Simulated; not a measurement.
# BH− (quartet): correlated methods under varied settings at distance B1–H2 = 1.485 Å

Aim: run BH− (quartet) at one geometry under a spread of methods and options, and see what each costs and gives.

Method: the settings change from run to run; program: unnamed code, Gaussian basis.

17 further runs of the same task are left out: 11 that didn't finish, 6 set aside as unsound or not needed.

## Step 1: The system

The geometry derives from a PBE0/def2-TZVPD stationary point (not a proven minimum). One bond is set to the value named and the two fragments are kept rigid.

2 atoms, charge -1, spin multiplicity 4.

Atoms are counted from 1 here; the program's logs count them from 0.

No contacts short enough for the rule that draws bonds.

## Step 2: MP2 on UHF/cc-pVTZ

in.yaml

```yaml
crystal:
  periodic: [false, false, false]
  atoms:
    - {symbol: B, position_ang: [0.000000, 0.000000, 0.000000]}
    - {symbol: H, position_ang: [0.000000, 0.000000, 1.485000]}
basis:
  gaussian: {orbitals: cc-pVTZ}
total_charge: -1
magnetization: {spin_polarized: true, initial_magnetization: 3}
correlation: {method: mp2, electrons: all}
```

Command:

```console
$ dft run in.yaml --threads 1 --pin off --events-out ev --progress --plain --max-ram 2393MiB
```

The program printed:

```text
Functional definition: HF
  name "HF"
  cite "Fock, Z. Phys. 61, 126 (1930) doi:10.1007/BF01340294"
  parent pbe
  exchange = exact_x
  correlation = 0
251 factors; integrals over basis functions are off by at most 7.9e-4 eV
mean field evaluation 1: about -681.1247 eV, gradient 7.8e0 eV
mean field evaluation 2: about -681.1264 eV, gradient 7.8e0 eV
mean field evaluation 4: about -682.4035 eV, gradient 2.2e0 eV
mean field evaluation 8: about -682.6323 eV, gradient 1.1e-1 eV
mean field -682.63328156 eV, -25.0863103918 hartree, gradient 7.0e-6 eV, S^2 3.753331; 0 other end points of the search recorded, 0 dependent functions left out
reference -682.63328156 eV, -25.0863103918 hartree; 5, 2 occupied and 39, 42 virtual orbitals, 251 factors
second order -2.04780503 eV of doubles, -0.00000000 eV of singles
Total energy: -684.68108659 eV, -25.1615658386 hartree
```

Wall time 0.33 s (1 thread of AMD EPYC, shared host).

From the report: ⟨S²⟩ of the determinant 3.753 (pure quartet: 3.75).

## Step 3: CCSDT(Q) on UHF/aug-cc-pVDZ

in.yaml

```yaml
crystal:
  periodic: [false, false, false]
  atoms:
    - {symbol: B, position_ang: [0.000000, 0.000000, 0.000000]}
    - {symbol: H, position_ang: [0.000000, 0.000000, 1.485000]}
basis:
  gaussian: {orbitals: aug-cc-pVDZ}
total_charge: -1
magnetization: {spin_polarized: true, initial_magnetization: 3}
correlation: {method: ccsdt_q, electrons: outside_noble_gas}
accuracy: high
scf: {omitted_lower_state_checks: [cluster_reference]}
```

Same command.

The program printed (excerpt; [...] marks lines left out):

```text
Functional definition: HF
  name "HF"
  cite "Fock, Z. Phys. 61, 126 (1930) doi:10.1007/BF01340294"
  parent pbe
[...]
548 factors; integrals over basis functions are off by at most 2.8e-9 eV
[...]
mean field -682.71647334 eV, -25.0893676335 hartree, gradient 3.0e-8 eV, S^2 3.752779; 2 other end points of the search recorded, 0 dependent functions left out
1 core orbitals not correlated: weight in the atoms' cores, before any rotation towards them, 1.000 or more for the frozen orbitals, at most 0.000 for the correlated occupied ones
reference -682.71647334 eV, -25.0893676335 hartree; 4, 1 occupied and 27, 30 virtual orbitals, 548 factors
second order -1.66060342 eV of doubles, -0.00000000 eV of singles
cycle   1  -1.99504897 eV  change   -3.3e-1 eV  update   6.2e-2
[...]
cycle  27  -2.27171668 eV  change  -1.3e-10 eV  update  3.5e-10
perturbative correction -0.00336622 eV, -0.0001237063 hartree
Total energy: -684.99155625 eV, -25.1729753881 hartree
Checks for a lower state left out: cluster_reference
```

Wall time 8.5 s (1 thread of AMD EPYC, shared host).

From the report: ⟨S²⟩ of the determinant 3.753 (pure quartet: 3.75); correlation -2.2751 eV; T1 0.039; largest double amplitude 0.08.

## Step 4: BCCD(T) on UHF/x2c-TZVPPall

in.yaml

```yaml
crystal:
  periodic: [false, false, false]
  atoms:
    - {symbol: B, position_ang: [0.000000, 0.000000, 0.000000]}
    - {symbol: H, position_ang: [0.000000, 0.000000, 1.485000]}
basis:
  gaussian: {orbitals: x2c-TZVPPall}
total_charge: -1
magnetization: {spin_polarized: true, initial_magnetization: 3}
correlation: {method: bccd_t, electrons: valence, diis_vectors: 12}
```

The command is unchanged.

The program printed (excerpt; [...] marks lines left out):

```text
Functional definition: HF
  name "HF"
  cite "Fock, Z. Phys. 61, 126 (1930) doi:10.1007/BF01340294"
  parent pbe
[...]
268 factors; integrals over basis functions are off by at most 7.9e-4 eV
[...]
mean field -682.89068051 eV, -25.0957696288 hartree, gradient 9.4e-6 eV, S^2 3.753345; 0 other end points of the search recorded, 0 dependent functions left out
1 core orbitals not correlated: weight in the atoms' cores, before any rotation towards them, 1.000 or more for the frozen orbitals, at most 0.000 for the correlated occupied ones
reference -682.89068051 eV, -25.0957696288 hartree; 4, 1 occupied and 40, 43 virtual orbitals, 268 factors
second order -1.83387722 eV of doubles, -0.00000000 eV of singles
cycle   1  -2.14595487 eV  change   -3.1e-1 eV  update   5.2e-2
[...]
cycle  12  -2.29414823 eV  change   -1.2e-6 eV  update   1.5e-6
perturbative correction -0.08528962 eV, -0.0031343357 hartree
Total energy: -685.27011836 eV, -25.1832123571 hartree
Relativity: scalar
```

Run time: 2.1 s. Hardware: 1 thread of AMD EPYC, shared host.

From the report: ⟨S²⟩ of the determinant 3.753 (pure quartet: 3.75); correlation -2.3794 eV; largest double amplitude 0.06.

## Step 5: CCSDT on ROHF/pcseg-2

in.yaml

```yaml
crystal:
  periodic: [false, false, false]
  atoms:
    - {symbol: B, position_ang: [0.000000, 0.000000, 0.000000]}
    - {symbol: H, position_ang: [0.000000, 0.000000, 1.485000]}
basis:
  gaussian: {orbitals: pcseg-2, fitting: {mean_field: def2-universal-jkfit}}
total_charge: -1
magnetization: {spin_polarized: false, initial_magnetization: 3}
correlation: {method: ccsdt, electrons: outside_noble_gas}
```

Same command.

The program printed (excerpt; [...] marks lines left out):

```text
Functional definition: HF
  name "HF"
  cite "Fock, Z. Phys. 61, 126 (1930) doi:10.1007/BF01340294"
  parent pbe
[...]
93 factors; integrals over basis functions are off by at most 1.4e0 eV
[...]
mean field -682.65902605 eV, -25.0872564843 hartree, gradient 2.2e-6 eV, S^2 3.750000; 3 other end points of the search recorded, 0 dependent functions left out
[...]
determinant -682.65902605 eV, -25.0872564843 hartree, with singles and doubles -684.89716199 eV, -25.1695064632 hartree
determinant -679.26784131 eV, -24.9626327438 hartree, with singles and doubles -681.50864248 eV, -25.0449806680 hartree
1 core orbitals not correlated: weight in the atoms' cores, before any rotation towards them, 1.000 or more for the frozen orbitals, at most 0.000 for the correlated occupied ones
reference -682.65902605 eV, -25.0872564843 hartree; 4, 1 occupied and 39, 42 virtual orbitals, 93 factors
second order -1.76404096 eV of doubles, -0.01870784 eV of singles
cycle   1  -2.06850940 eV  change   -2.9e-1 eV  update   5.4e-2
[...]
cycle  15  -2.30577243 eV  change   -3.9e-7 eV  update   2.7e-7
Total energy: -684.96479848 eV, -25.1719920584 hartree
```

It took 5.5 s on 1 thread of AMD EPYC, shared host.

From the report: correlation -2.3058 eV; T1 0.028; largest double amplitude 0.07.

## Step 6: CCSDTQ/6-31G*

in.yaml

```yaml
crystal:
  periodic: [false, false, false]
  atoms:
    - {symbol: B, position_ang: [0.000000, 0.000000, 0.000000]}
    - {symbol: H, position_ang: [0.000000, 0.000000, 1.485000]}
basis:
  gaussian: {orbitals: "6-31G*"}
total_charge: -1
magnetization: {spin_polarized: true, initial_magnetization: 3}
hamiltonian: {xc: {name: PBE0}}
correlation: {method: ccsdtq, electrons: outside_noble_gas}
accuracy: high
scf: {lower_state_search: off}
```

Launched as before.

The program printed (excerpt; [...] marks lines left out):

```text
Functional definition: PBE0
  name "PBE0"
  cite "Adamo & Barone, J. Chem. Phys. 110, 6158 (1999) doi:10.1063/1.478522"
  cite "Perdew, Burke & Ernzerhof, Phys. Rev. Lett. 77, 3865 (1996) doi:10.1103/PhysRevLett.77.3865"
  parent pbe
[...]
282 factors; integrals over basis functions are off by at most 2.8e-9 eV
[...]
mean field -684.87802618 eV, -25.1688032351 hartree, gradient 3.4e-8 eV, S^2 3.751027; 0 other end points of the search recorded, 0 dependent functions left out
1 core orbitals not correlated: weight in the atoms' cores, before any rotation towards them, 1.000 or more for the frozen orbitals, at most 0.000 for the correlated occupied ones
reference -681.58173953 eV, -25.0476669350 hartree; 4, 1 occupied and 12, 15 virtual orbitals, 282 factors
second order -1.19559358 eV of doubles, -0.04538563 eV of singles
cycle   1  -1.45629751 eV  change   -2.2e-1 eV  update   4.5e-2
[...]
cycle  20  -1.62022107 eV  change   3.3e-10 eV  update  2.6e-10
Total energy: -683.20196060 eV, -25.1072089611 hartree
Checks for a lower state left out: stability, starts, cluster_reference, orbital_swaps, neighbouring_geometries, increment
```

It took 16 s on 1 thread of AMD EPYC, shared host.

From the report: ⟨S²⟩ of the determinant 3.751 (pure quartet: 3.75); correlation -1.6202 eV; T1 0.010; largest double amplitude 0.09. The orbitals are Kohn-Sham ones, so correlation energy and T1 don't compare with those on Hartree-Fock orbitals.

## Step 7: The runs in one table

Where basis and cores are those of an earlier FCI/aug-cc-pVDZ run (-684.9920 eV), and the state is the same kind, the miss against it is given.

```csv
level,correlated,functions,energy (eV),from FCI (meV),time
MP2 on UHF/cc-pVTZ,all,44,-684.6811,,0.33 s
CCSDT(Q) on UHF/aug-cc-pVDZ,outside noble gas,32,-684.9916,0.4,8.5 s
BCCD(T) on UHF/x2c-TZVPPall,valence,45,-685.2701,,2.1 s
CCSDT on ROHF/pcseg-2,outside noble gas,44,-684.9648,,5.5 s
CCSDTQ/6-31G* (on PBE0 orbitals),outside noble gas,17,-683.2020,,16 s
```

## Step 8: What came out

| quantity | value |
| --- | --- |
| runs | 5 |
| quickest | MP2 on UHF/cc-pVTZ, 0.33 s |
| slowest | CCSDTQ/6-31G* (on PBE0 orbitals), 16 s |

In words: Total energies in different bases, with other cores or another treatment of relativity can't be set against each other. CCSDTQ/6-31G* (on PBE0 orbitals) took 49 times as long as MP2 on UHF/cc-pVTZ; the jobs differ in more than the method.
